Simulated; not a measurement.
Results of revPBE (PAW) for 1T (CdI2-type) SnSe2.

Numerical settings: plane-wave cutoff 520 eV, 12×12×6 k mesh (along the axes of the cell as run), Fermi–Dirac smearing 0.01 eV, scalar-relativistic PAW data made under PBE.

Properties against volume:

Shape and atoms are relaxed at each volume.

```tsv
V (Å³/atom)	P (GPa)	direct gap at Γ (eV)	smallest gap on the k mesh (eV)	c (Å)
37.688	0.05	1.483	0.834	8.589
38.473	0.03	1.494	0.837	8.763
39.259	0.01	1.504	0.840	8.937
40.044	0.00	1.514	0.842	9.113
40.829	-0.01	1.522	0.843	9.291
```

The fundamental gap (0.84 eV at 39.259 Å³/atom, with added k points) lies elsewhere than Γ–Γ.

Measured, for comparison: band gap 0.98 eV (temperature not stated, no zero-point or thermal correction, indirect, our sources range from 0.98 to 1.06; as tabulated in Gonzalez and Oleynik (2016), arXiv:1609.04381).

Note: revPBE has no dispersion term and hardly binds the layers. The free relaxation started at 25.7 Å³/atom, near the real crystal's volume, and ended at 39.3 Å³/atom, where the pressure is almost zero over the whole table. The equilibrium volume is therefore poorly defined, and all rows describe layers much farther apart than in the real crystal, for which the measured gap holds.

Spin–orbit coupling is not included.
